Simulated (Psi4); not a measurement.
# CH2Cl2 (SMILES ClCCl): B3LYP/6-31G(d) (spherical functions)

What is the vertical ionisation energy of CH2Cl2 at B3LYP/6-31G* (spherical functions)? 

The results are computed with Psi4 1.11.

**The experiment to reproduce.**

From NIST CCCBDB, for the gas: dipole moment 1.6 D.

The results are compared with them further down.

## (1) The molecule

The species is CH2Cl2 (5 atoms), meant as a singlet with charge 0. As SMILES, `ClCCl`. The shape is that of a PBE0-D4/def2-TZVP optimisation.

Bond lengths: Cl1–C2 1.762 Å, C2–Cl3 1.762 Å, C2–H4 1.086 Å, C2–H5 1.086 Å. Angles: Cl1–C2–Cl3 112.9°, Cl1–C2–H4 108.1°, Cl1–C2–H5 108.1°, Cl3–C2–H4 108.1°, Cl3–C2–H5 108.1°, H4–C2–H5 111.4°.

## (2) The energy at B3LYP/6-31G(d) (spherical functions)

ch2cl2.xyz reads:

```xyz
5
CH2Cl2
Cl     1.630750    -0.338670     0.265360
C     -0.101090    -0.082670     0.062890
Cl    -0.474220     1.284450    -0.984760
H     -0.525010    -0.976700    -0.384090
H     -0.530410     0.113600     1.040610
```

ch2cl2.py reads:

```python
import psi4

psi4.set_memory('2200 MB')
psi4.set_num_threads(1)
psi4.core.set_output_file('ch2cl2.out', False)

with open('ch2cl2.xyz') as f:
    atoms = ''.join(f.readlines()[2:])
geom = psi4.geometry('0 1\n' + atoms + 'symmetry c1')

options = {'basis': '6-31G*', 'reference': 'rks', 'puream': True, 'e_convergence': 1e-09, 'd_convergence': 1e-08, 'scf_type': 'pk', 'dft_radial_points': 99, 'dft_spherical_points': 590}
psi4.set_options(options)

E = psi4.energy('b3lyp', molecule=geom)
print(f'b3lyp energy: {E:.10f} Eh')
```

Started as:

```console
$ python ch2cl2.py
```

ch2cl2.out:

```text
[...]
  Running in c1 symmetry.
[...]
  Nuclear repulsion =  134.840211842416522
[...]
  Multiplicity = 1
[...]
  Nalpha       = 21
  Nbeta        = 21
[...]
    Number of basis functions: 54
[...]
   @RKS iter   1:  -959.63954612817747   -9.31312e-02   5.38794e-03 DIIS/ADIIS
[...]
   @RKS iter   9:  -959.68811797832916   -4.01315e-11   7.58209e-09 DIIS
[...]
    Orbital Energies [Eh]
    ---------------------
    Doubly Occupied:
       1A   -101.537209     2A   -101.537192     3A    -10.302087
       4A     -9.470510     5A     -9.470465     6A     -7.233973
       7A     -7.233951     8A     -7.223649     9A     -7.223648
      10A     -7.223221    11A     -7.223211    12A     -0.914320
      13A     -0.833113    14A     -0.669824    15A     -0.505470
      16A     -0.469347    17A     -0.452502    18A     -0.333309
      19A     -0.329625    20A     -0.312829    21A     -0.307983
[...]
  @RKS Final Energy:  -959.68811797832916
   => Energetics <=
    Nuclear Repulsion Energy =            134.8402118424165224
    One-Electron Energy =               -1591.5021080066121613
    Two-Electron Energy =                 547.4991155998120576
    DFT Exchange-Correlation Energy =     -50.5253374139455502
    Empirical Dispersion Energy =           0.0000000000000000
    VV10 Nonlocal Energy =                  0.0000000000000000
    Total Energy =                       -959.6881179783291600
[...]
 Multipole Moments:
 ------------------------------------------------------------------------------------
     Multipole            Electronic (a.u.)      Nuclear  (a.u.)        Total (a.u.)
 ------------------------------------------------------------------------------------
 L = 1.  Multiply by 2.5417464519 to convert [e a0] to [Debye]
 Dipole X            :          1.5726781           -2.0681857           -0.4955075
 Dipole Y            :          1.2860933           -1.6913130           -0.4052197
 Dipole Z            :         -0.9782617            1.2864929            0.3082311
 Magnitude           :                                                    0.7104485
[...]
```

Standard output:

```text
b3lyp energy: -959.6881179783 Eh
```

It took 7.5 s on 1 thread of Intel Xeon Platinum 8259CL at 2.50GHz (Skylake/Cascade Lake), shared host; peak memory 0.6 GiB.

## (3) The doublet cation: energy and forces at UB3LYP/6-31G(d) (spherical functions)

input.inp reads:

```
memory 2200 mb

molecule {
  1 2
  Cl     1.630750    -0.338670     0.265360
  C     -0.101090    -0.082670     0.062890
  Cl    -0.474220     1.284450    -0.984760
  H     -0.525010    -0.976700    -0.384090
  H     -0.530410     0.113600     1.040610
  symmetry c1
  no_reorient
  no_com
}

set basis 6-31G*
set reference uks
set puream true
set e_convergence 1e-09
set d_convergence 1e-08
set scf_type pk
set dft_radial_points 99
set dft_spherical_points 590
set maxiter 100

e_tot, wfn = gradient("b3lyp", return_wfn=True)
oeprop(wfn, "QUADRUPOLE", "MAYER_INDICES", "MULLIKEN_CHARGES", title="B3LYP")
print_variables()
```

Started as:

```console
$ psi4 -i input.inp -o input.out -n 1
```

input.out (excerpt; [...] marks lines left out):

```text
[...]
  Running in c1 symmetry.
[...]
  Nuclear repulsion =  134.840211842416522
[...]
  Multiplicity = 2
[...]
  Nalpha       = 21
  Nbeta        = 20
[...]
    Number of basis functions: 54
[...]
   @UKS iter   1:  -959.26078248490592    2.85632e-01   3.89370e-03 DIIS/ADIIS
[...]
   @UKS iter  12:  -959.28260770148711   -1.47793e-12   4.85886e-09 DIIS
[...]
   @S^2 Observed:                7.518520277E-01
[...]
  @UKS Final Energy:  -959.28260770148711
   => Energetics <=
    Nuclear Repulsion Energy =            134.8402118424165224
    One-Electron Energy =               -1579.8467554165276852
    Two-Electron Energy =                 535.9492008468857875
    DFT Exchange-Correlation Energy =     -50.2252649742617265
    Empirical Dispersion Energy =           0.0000000000000000
    VV10 Nonlocal Energy =                  0.0000000000000000
    Total Energy =                       -959.2826077014871089
[...]
  -Total Gradient:
     Atom            X                  Y                   Z
    ------   -----------------  -----------------  -----------------
       1        0.003244842698     0.005912780439    -0.004512766144
       2       -0.027695358102    -0.022647347968     0.017231062406
       3        0.007347270637     0.002750120977    -0.002076720067
       4        0.008525160647     0.012675445111     0.002102930150
       5        0.008582999623     0.001313021491    -0.012747564271
[...]
 Multipole Moments:
 ------------------------------------------------------------------------------------
     Multipole            Electronic (a.u.)      Nuclear  (a.u.)        Total (a.u.)
 ------------------------------------------------------------------------------------
 L = 1.  Multiply by 2.5417464519 to convert [e a0] to [Debye]
 Dipole X            :        -33.7672234           34.0132750            0.2460516
 Dipole Y            :        -27.6139312           27.8151434            0.2012122
 Dipole Z            :         21.0042125          -21.1572603           -0.1530478
 Magnitude           :                                                    0.3527767
 L = 2.  Multiply by 1.3450342976 to convert [e a0^2] to [Debye ang]
 Quadrupole XX       :       -194.7539624          177.3040769          -17.4498855
 Quadrupole XY       :         67.5225893          -68.7112167           -1.1886274
[...]
  Mulliken Charges: (a.u.)
   Center  Symbol    Alpha    Beta     Spin     Total
[...]
```

Run time: 18 s. Hardware: 1 thread of Intel Xeon Platinum 8259CL at 2.50GHz (Skylake/Cascade Lake), shared host; peak memory 0.6 GiB.

## (4) What came out

At B3LYP/6-31G* (spherical functions):

```
                                          quantity          value
                      singlet CH2Cl2: total energy  -959.68812 Eh
                     singlet CH2Cl2: dipole moment         1.81 D
                       singlet CH2Cl2: HOMO energy       -8.38 eV
                       singlet CH2Cl2: LUMO energy       -0.13 eV
                     singlet CH2Cl2: HOMO–LUMO gap        8.25 eV
                      doublet cation: total energy  -959.28261 Eh
doublet cation: HOMO energy (highest over α and β)      -15.33 eV
 doublet cation: LUMO energy (lowest over α and β)      -13.70 eV
                              doublet cation: ⟨S²⟩          0.752
          doublet cation: largest force on an atom     2.042 eV/Å
vertical ionisation energy (to the doublet cation)      11.034 eV
```

What this shows: Removing an electron at fixed nuclei costs 11.03 eV (1065 kJ/mol). The negative HOMO energy of the first species, 8.38 eV, lies 2.65 eV below that difference. At B3LYP/6-31G*: The measured dipole moment is 1.60 D (NIST CCCBDB); the computed value is 0.21 D (13 %) too high. Mulliken charges (doublet cation) run from -0.56 on C2 to +0.41 on Cl1.
